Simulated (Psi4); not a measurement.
# H2O (water): CCSD(T)/cc-pVDZ (sweep point 5)

Aim: the energy change on altering one bond length of H2O (water) at CCSD(T)/cc-pVDZ (sweep point 5), from 2 runs. 

The results are computed with Psi4 1.11.

**What is known from experiment.**

The water molecule has been measured as vapour, isolated in solid neon, and enclosed singly in $\mathrm{C_{60}}$, where the cage alters its properties.

Infrared absorption of solid $\mathrm{H_2O@C_{60}}$ at 5 K puts the bending fundamental $\nu_2$ at $1569.2\ \mathrm{cm^{-1}}$ for ortho and $1571.0\ \mathrm{cm^{-1}}$ for para water, and the symmetric stretch $\nu_1$ at $3573.2$ and $3573.7\ \mathrm{cm^{-1}}$ respectively [2]. The antisymmetric stretch $\nu_3$, an average of two rovibrational lines, is $3659.6\ \mathrm{cm^{-1}}$ [2]. Combination bands lie at $5205.2$ ($\nu_2+\nu_3$), $6716.6$ ($2\nu_2+\nu_3$, 10 K) and $7065.8\ \mathrm{cm^{-1}}$ ($\nu_1+\nu_3$) [2]. The overtones $2\nu_2$, $3105.5\ \mathrm{cm^{-1}}$ at 10 K, and $2\nu_1$, $7027.0\ \mathrm{cm^{-1}}$, are estimates from para lines less their rotational energy [2]. Relative to free water, the cage lowers the bend and its overtone by 1.6% and the other frequencies by about 2.4% [2]. In solid neon at 6.5 K, a water band in the bending region appears at $1595.9\ \mathrm{cm^{-1}}$ [3]. Anharmonicity places the fundamentals of free water below its harmonic wavenumbers, by roughly $180\ \mathrm{cm^{-1}}$ for the stretches and $50\ \mathrm{cm^{-1}}$ for the bend, and the cage shift is additional.

The caged molecule also absorbs at $110\ \mathrm{cm^{-1}}$ through quantised motion of its centre of mass [2]. Fitted ground-state rotational constants, which absorb translation–rotation coupling, are $A=24.15\pm0.17$, $B=15.3\pm0.8$ and $C=8.48\pm0.07\ \mathrm{cm^{-1}}$ [2]. The dipole moment is $0.50\pm0.05$ D from infrared intensities, against $0.51\pm0.05$ D from earlier dielectric measurements [2]. Both are about a quarter of the free-molecule value, a reduction ascribed to the opposing dipole induced in the cage [2].

For $\mathrm{H_2{}^{17}O}$ vapour at 0.1–0.3 Pa, Lamb-dip spectroscopy gives $216698971.73\pm0.02$ MHz for the $1_{11}\leftarrow0_{00}$ line of the $(200)\leftarrow(000)$ overtone, with hyperfine structure removed [4]. This is a single rovibrational line, not the band origin. The $^{17}\mathrm{O}$ quadrupole coupling constants in the excited (200) state are $\chi_{aa}=-8.86\pm0.09$ and $\chi_{bb}=-1.86\pm0.14$ MHz, with $3\sigma$ uncertainties [4].

Electron impact gives an appearance energy of $12.6\pm0.5$ eV for $\mathrm{H_2O^+}$, measured on residual water from a copper carboxylate sample [5]. Emission from excited $\mathrm{H_2O^+}$ in high bending levels begins at $15.8\pm0.3$ eV, compared with an earlier $15.0\pm0.5$ eV [1]; these are not lowest ionisation energies.

Dissociation to $\mathrm{OH}(A\,^2\Sigma^+)$ has an emission threshold of $9.4\pm0.3$ eV, just above the thermochemical minimum, while an earlier measurement gave $9.0\pm0.3$ eV [1]. The two agree within their uncertainties. Balmer-$\alpha$ emission from the hydrogen fragment starts at $17.74\pm0.3$ eV, and emission from $\mathrm{OH^+}(A\,^3\Pi)$ at about $23.0\pm0.3$ eV [1]. The latter exceeds its thermochemical minimum by more than 1 eV, so it is better read as an onset of detectable emission than as a reaction energy.

Sources

[1] "Diagnostics of collisions between electrons and water molecules in near-ultraviolet and visible wavelengths" (2019, arXiv:1909.08878)
[2] "Infrared spectroscopy of endohedral water in C$_{60}$" (2021, arXiv:2102.06389)
[3] "Separate silicate and carbonaceous solids formed from mixed atomic and molecular species diffusing in neon ice" (2020, arXiv:2002.10728)
[4] "Hyperfine-Resolved Near-Infrared Spectra of H217O" (2021, doi:10.1021/acs.jpca.1c05681)
[5] "Electron interaction with copper(II) carboxylate compounds" (2018, doi:10.3762/bjnano.9.38)

The runs below aren't set against these values.

**1. Starting point**

H2O: 3 atoms, total charge 0, spin state singlet. SMILES: `O`. The shape is that of a PBE0-D4/def2-TZVP optimisation.

Bond lengths: O1–H2 0.960 Å, O1–H3 0.960 Å. Angles: H2–O1–H3 105.1°.

**2. The energy at CCSD(T)/cc-pVDZ (sweep point 5)**

job.in reads:

```
memory 1600 mb

molecule system {
  O     -0.302700     0.200200    -0.140600
  H      0.466500     0.548400     0.315300
  H     -0.163800    -0.748600    -0.174700
  symmetry c1
}

set basis cc-pVDZ
set puream true
set scf_type pk
set num_frozen_docc 1

result, w = energy('ccsd(t)', return_wfn=True)
print_variables()
```

Command:

```
psi4 -n 1 job.in job.out
```

job.out:

```text
[...]
  Running in c1 symmetry.
[...]
  Nuclear repulsion =    9.171300754468179
[...]
  Multiplicity = 1
[...]
  Nalpha       = 5
  Nbeta        = 5
[...]
    Number of basis functions: 24
[...]
   @RHF iter   1:   -75.95391070534839   -4.46171e-01   1.74024e-02 ADIIS/DIIS
[...]
   @RHF iter  10:   -76.02666061071893   -7.38964e-13   2.77451e-09 DIIS
[...]
    Orbital Energies [Eh]
    ---------------------
    Doubly Occupied:
       1A    -20.550532     2A     -1.335098     3A     -0.699082
       4A     -0.565047     5A     -0.492784
[...]
  @RHF Final Energy:   -76.02666061071893
   => Energetics <=
    Nuclear Repulsion Energy =              9.1713007544681791
    One-Electron Energy =                -123.1108367756450264
    Two-Electron Energy =                  37.9128754104579073
    Total Energy =                        -76.0266606107189489
[...]
 Multipole Moments:
 ------------------------------------------------------------------------------------
     Multipole            Electronic (a.u.)      Nuclear  (a.u.)        Total (a.u.)
 ------------------------------------------------------------------------------------
 L = 1.  Multiply by 2.5417464519 to convert [e a0] to [Debye]
 Dipole X            :         -0.1413367            0.8318109            0.6904742
 Dipole Y            :          0.0853569           -0.5024246           -0.4170677
 Dipole Z            :         -0.0000000            0.0000000           -0.0000000
 Magnitude           :                                                    0.8066598
[...]
      * MP2 total energy                      =  -76.228395281679994
[...]
      * CCSD total energy                     =  -76.237969343452377
[...]
      * CCSD(T) total energy                  =  -76.241008260992061
[...]
```

Wall time 3.3 s (1 thread of Intel Xeon Platinum 8488C (Sapphire Rapids), shared host); peak memory 0.2 GiB.

**3. The distorted shape**

calc.dat reads:

```
memory 1600 MB

molecule {
  O     -0.330477     0.389937    -0.133781
  H      0.438723     0.738137     0.322119
  H     -0.163800    -0.748600    -0.174700
  symmetry c1
}

set globals {
  basis           cc-pVDZ
  reference       rhf
  puream          true
  scf_type        pk
  num_frozen_docc 1
}

e, wfn = energy('ccsd(t)', return_wfn=True)
```

Command:

```
psi4 calc.dat calc.out -n 1
```

calc.out:

```text
[...]
  Running in c1 symmetry.
[...]
  Nuclear repulsion =    8.403692091044611
[...]
  Multiplicity = 1
[...]
  Nalpha       = 5
  Nbeta        = 5
[...]
    Number of basis functions: 24
[...]
   @RHF iter   1:   -75.91208803456837   -5.40597e-01   1.78104e-02 ADIIS/DIIS
[...]
   @RHF iter  11:   -75.99636665424984   -3.12639e-13   5.75096e-09 DIIS
[...]
    Orbital Energies [Eh]
    ---------------------
    Doubly Occupied:
       1A    -20.565861     2A     -1.300015     3A     -0.656349
       4A     -0.543919     5A     -0.488630
[...]
  @RHF Final Energy:   -75.99636665424984
   => Energetics <=
    Nuclear Repulsion Energy =              8.4036920910446113
    One-Electron Energy =                -121.6905697671986673
    Two-Electron Energy =                  37.2905110219042299
    Total Energy =                        -75.9963666542498402
[...]
 Multipole Moments:
 ------------------------------------------------------------------------------------
     Multipole            Electronic (a.u.)      Nuclear  (a.u.)        Total (a.u.)
 ------------------------------------------------------------------------------------
 L = 1.  Multiply by 2.5417464519 to convert [e a0] to [Debye]
 Dipole X            :         -0.1552778            0.8494489            0.6941710
 Dipole Y            :          0.1925513           -0.6611468           -0.4685955
 Dipole Z            :         -0.0000000           -0.0000000           -0.0000000
 Magnitude           :                                                    0.8375292
[...]
      * MP2 total energy                      =  -76.204824164759529
[...]
      * CCSD total energy                     =  -76.214798836760252
[...]
      * CCSD(T) total energy                  =  -76.218391057430296
[...]
```

Run time: 3.3 s. Hardware: 1 thread of Intel Xeon Platinum 8488C (Sapphire Rapids), shared host; peak memory 0.21 GiB.

**4. What came out**

At CCSD(T)/cc-pVDZ (sweep point 5), 1 core orbital frozen:

| quantity | value |
| --- | --- |
| first shape: total energy | -76.24101 Eh |
| first shape: HOMO energy (Hartree–Fock orbitals) | -13.41 eV |
| first shape: LUMO energy (Hartree–Fock orbitals) | 5.04 eV |
| first shape: HOMO–LUMO gap (Hartree–Fock orbitals) | 18.45 eV |
| first shape: correlation energy (1 core orbital frozen) | -214.3 mEh |
| first shape: (T) correction | -3.04 mEh |
| first shape: T1 diagnostic | 0.006 |
| distorted shape: total energy | -76.21839 Eh |
| distorted shape: HOMO energy (Hartree–Fock orbitals) | -13.30 eV |
| distorted shape: LUMO energy (Hartree–Fock orbitals) | 4.35 eV |
| distorted shape: HOMO–LUMO gap (Hartree–Fock orbitals) | 17.64 eV |
| distorted shape: correlation energy (1 core orbital frozen) | -222.0 mEh |
| distorted shape: (T) correction | -3.59 mEh |
| distorted shape: T1 diagnostic | 0.008 |
| energy change with the O1–H3 bond stretched from 0.960 to 1.151 Å | 0.615 eV |

With the O1–H3 bond stretched from 0.960 to 1.151 Å the energy rises by 0.62 eV (14.2 kcal/mol). The first shape isn't relaxed at this level, so the change isn't measured from a minimum. The triples (first shape) make up 1.4 % of the correlation energy. The triples (distorted shape) make up 1.6 % of the correlation energy.
